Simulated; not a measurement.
# SiP2H (quartet): one geometry, many settings, part 2 of 2

Gaussian basis; the settings change from run to run. Earlier steps stand in the parts before.

## (5) BCCD(T) on ROHF/cc-pVDZ

in.yaml reads:

```yaml
crystal:
  periodic: [false, false, false]
  atoms:
    - {symbol: P, position_ang: [0.000000, -0.439635, 1.712071]}
    - {symbol: Si, position_ang: [0.000000, 0.841866, 0.028977]}
    - {symbol: P, position_ang: [0.000000, -0.342749, -1.826264]}
    - {symbol: H, position_ang: [0.000000, 0.584513, 2.701693]}
basis:
  gaussian: {orbitals: cc-pVDZ}
magnetization: {spin_polarized: false, initial_magnetization: 3}
correlation: {method: bccd_t, electrons: outside_noble_gas}
accuracy: high
output: {forces: true}
```

Launch:

```
dft run in.yaml --threads 1 --pin off --events-out ev --progress --plain --max-ram 2393MiB
```

Output:

```text
Functional definition: HF
  name "HF"
  cite "Fock, Z. Phys. 61, 126 (1930) doi:10.1007/BF01340294"
  parent pbe
  exchange = exact_x
  correlation = 0
1259 factors; integrals over basis functions are off by at most 3.3e-9 eV
mean field evaluation 1: about -26418.2645 eV, gradient 1.0e1 eV
mean field evaluation 2: about -26418.2974 eV, gradient 1.0e1 eV
mean field evaluation 4: about -26419.3666 eV, gradient 4.1e0 eV
mean field evaluation 8: about -26419.6563 eV, gradient 3.7e-1 eV
mean field evaluation 16: about -26419.6574 eV, gradient 6.5e-7 eV
mean field evaluation 32: about -26415.2212 eV, gradient 1.9e1 eV
mean field evaluation 64: about -26419.2000 eV, gradient 4.7e-8 eV
mean field evaluation 96: about -26417.2897 eV, gradient 2.4e-8 eV
mean field evaluation 128: about -26418.6765 eV, gradient 5.7e0 eV
mean field evaluation 160: about -26419.6556 eV, gradient 2.7e-1 eV
mean field evaluation 192: about -26416.0908 eV, gradient 1.2e1 eV
mean field evaluation 224: about -26419.2000 eV, gradient 4.1e-4 eV
mean field evaluation 256: about -26415.4670 eV, gradient 5.1e0 eV
mean field evaluation 288: about -26417.4185 eV, gradient 1.1e-2 eV
mean field evaluation 320: about -26415.5249 eV, gradient 3.6e0 eV
mean field evaluation 352: about -26416.9979 eV, gradient 1.7e0 eV
mean field evaluation 384: about -26416.4470 eV, gradient 1.5e0 eV
mean field evaluation 416: about -26413.4624 eV, gradient 4.0e0 eV
mean field evaluation 448: about -26419.1944 eV, gradient 2.9e-1 eV
mean field evaluation 480: about -26416.6623 eV, gradient 1.5e1 eV
mean field evaluation 512: about -26416.9252 eV, gradient 2.1e-1 eV
mean field evaluation 544: about -26415.3686 eV, gradient 2.5e0 eV
mean field evaluation 576: about -26416.5976 eV, gradient 4.0e-2 eV
mean field evaluation 608: about -26416.1960 eV, gradient 1.1e1 eV
mean field evaluation 640: about -26416.7976 eV, gradient 4.2e-1 eV
mean field evaluation 672: about -26416.9263 eV, gradient 5.9e-3 eV
mean field evaluation 704: about -26416.3781 eV, gradient 6.6e0 eV
mean field evaluation 736: about -26416.8105 eV, gradient 2.2e-3 eV
mean field evaluation 768: about -26415.6099 eV, gradient 8.1e0 eV
mean field evaluation 800: about -26419.6574 eV, gradient 1.2e-2 eV
mean field evaluation 832: about -26417.4868 eV, gradient 1.4e1 eV
mean field evaluation 864: about -26416.9263 eV, gradient 2.7e-2 eV
mean field evaluation 896: about -26416.4133 eV, gradient 2.9e-4 eV
mean field evaluation 928: about -26415.5539 eV, gradient 1.7e-1 eV
mean field -26419.65743592 eV, -970.9045028832 hartree, gradient 2.7e-8 eV, S^2 3.750000; 16 other end points of the search recorded, 0 dependent functions left out
mean field evaluation 960: about -26420.1046 eV, gradient 3.7e-1 eV
mean field evaluation 992: about -26418.9050 eV, gradient 5.0e0 eV
mean field evaluation 1024: about -26419.6709 eV, gradient 1.3e0 eV
determinant -26419.65743592 eV, -970.9045028832 hartree, with singles and doubles -26428.42836001 eV, -971.2268283982 hartree
determinant -26419.20002526 eV, -970.8876933514 hartree, with singles and doubles -26427.59223197 eV, -971.1961012594 hartree
determinant -26417.41853509 eV, -970.8222247950 hartree, with singles and doubles -26426.59065626 eV, -971.1592940310 hartree
determinant -26417.28966395 eV, -970.8174888680 hartree, with singles and doubles -26426.20439450 eV, -971.1450991732 hartree
determinant -26416.92629344 eV, -970.8041352481 hartree, with singles and doubles -26425.87400617 eV, -971.1329576261 hartree
determinant -26416.81051120 eV, -970.7998803292 hartree, with singles and doubles -26425.42687230 eV, -971.1165257593 hartree
determinant -26416.59760397 eV, -970.7920561331 hartree, with singles and doubles -26425.67532205 eV, -971.1256561194 hartree
determinant -26416.41329455 eV, -970.7852828868 hartree, with singles and doubles -26425.63828384 eV, -971.1242949902 hartree
15 core orbitals not correlated: weight in the atoms' cores, before any rotation towards them, 1.000 or more for the frozen orbitals, at most 0.000 for the correlated occupied ones
reference -26419.65743592 eV, -970.9045028832 hartree; 9, 6 occupied and 35, 38 virtual orbitals, 1259 factors
second order -7.44535096 eV of doubles, -0.12227427 eV of singles
cycle   1  -8.76213558 eV  change    8.8e-3 eV  update   3.6e-2
cycle   2  -8.77285386 eV  change   -1.1e-2 eV  update   1.7e-2
cycle   3  -8.77691246 eV  change   -4.1e-3 eV  update   1.3e-2
cycle   4  -8.77303345 eV  change    3.9e-3 eV  update   9.5e-3
cycle   5  -8.77958173 eV  change   -6.5e-3 eV  update   6.1e-3
cycle   6  -8.77474762 eV  change    4.8e-3 eV  update   3.0e-3
cycle   7  -8.77599646 eV  change   -1.2e-3 eV  update   1.5e-3
cycle   8  -8.77623998 eV  change   -2.4e-4 eV  update   9.0e-4
cycle   9  -8.77581797 eV  change    4.2e-4 eV  update   4.9e-4
cycle  10  -8.77612814 eV  change   -3.1e-4 eV  update   2.8e-4
cycle  11  -8.77612048 eV  change    7.7e-6 eV  update   1.6e-4
cycle  12  -8.77619855 eV  change   -7.8e-5 eV  update   9.4e-5
cycle  13  -8.77619479 eV  change    3.8e-6 eV  update   6.0e-5
cycle  14  -8.77617765 eV  change    1.7e-5 eV  update   3.6e-5
cycle  15  -8.77617151 eV  change    6.1e-6 eV  update   1.9e-5
cycle  16  -8.77617815 eV  change   -6.6e-6 eV  update   9.9e-6
cycle  17  -8.77617408 eV  change    4.1e-6 eV  update   4.8e-6
cycle  18  -8.77617535 eV  change   -1.3e-6 eV  update   2.4e-6
cycle  19  -8.77617578 eV  change   -4.2e-7 eV  update   1.2e-6
cycle  20  -8.77617560 eV  change    1.7e-7 eV  update   6.2e-7
cycle  21  -8.77617585 eV  change   -2.4e-7 eV  update   3.6e-7
cycle  22  -8.77617583 eV  change    1.2e-8 eV  update   2.1e-7
cycle  23  -8.77617593 eV  change   -9.3e-8 eV  update   1.3e-7
cycle  24  -8.77617595 eV  change   -2.3e-8 eV  update   8.1e-8
cycle  25  -8.77617593 eV  change    2.0e-8 eV  update   5.8e-8
cycle  26  -8.77617572 eV  change    2.1e-7 eV  update   1.1e-7
cycle  27  -8.77617573 eV  change   -1.6e-8 eV  update   5.0e-8
cycle  28  -8.77617569 eV  change    4.7e-8 eV  update   2.7e-8
cycle  29  -8.77617567 eV  change    1.3e-8 eV  update   1.7e-8
cycle  30  -8.77617567 eV  change    4.7e-9 eV  update   8.9e-9
cycle  31  -8.77617567 eV  change    4.9e-9 eV  update   3.9e-9
cycle  32  -8.77617567 eV  change  -8.8e-10 eV  update   1.7e-9
perturbative correction -0.45273969 eV, -0.0166378769 hartree
the calculation of the forces begins
Total energy: -26428.88635128 eV, -971.2436592671 hartree
Atom 0 at     0.000000    -0.439635     1.712071 Å, force     0.000000    -0.569121     0.402672 eV/Å
Atom 1 at     0.000000     0.841866     0.028977 Å, force    -0.000000     0.899458     0.217899 eV/Å
Atom 2 at     0.000000    -0.342749    -1.826264 Å, force    -0.000000    -0.491876    -0.800993 eV/Å
Atom 3 at     0.000000     0.584513     2.701693 Å, force     0.000000     0.161539     0.180421 eV/Å
Dipole moment:     0.000000     0.200719     0.004678 e Å
```

Run time: 49 s. Hardware: 1 thread of Arm Neoverse V2, shared host; peak memory 0.49 GiB.

From the report: correlation -9.2289 eV; largest double amplitude 0.12.

## (6) All runs side by side

| level | correlated | functions | energy (eV) | time |
| --- | --- | --- | --- | --- |
| CCSDT(Q)/B on UHF/STO-3G | outside noble gas | 28 | -26123.2791 | 9 s |
| MP2 on ROHF/cc-pVDZ | outside noble gas | 59 | -26427.2249 | 7 s |
| BCCD on UHF/cc-pVDZ | outside noble gas | 59 | -26428.4340 | 37 s |
| BCCD(T) on ROHF/cc-pVDZ | outside noble gas | 59 | -26428.8864 | 49 s |

## (7) Summary of results

This closing draws on all 2 parts.

```
quantity                          value
    runs                              4
quickest       MP2 on ROHF/cc-pVDZ, 7 s
 slowest  BCCD(T) on ROHF/cc-pVDZ, 49 s
```

What this shows: Total energies in different bases, with other cores or another treatment of relativity can't be set against each other. BCCD(T) on ROHF/cc-pVDZ took 7 times as long as MP2 on ROHF/cc-pVDZ; the jobs differ in more than the method.
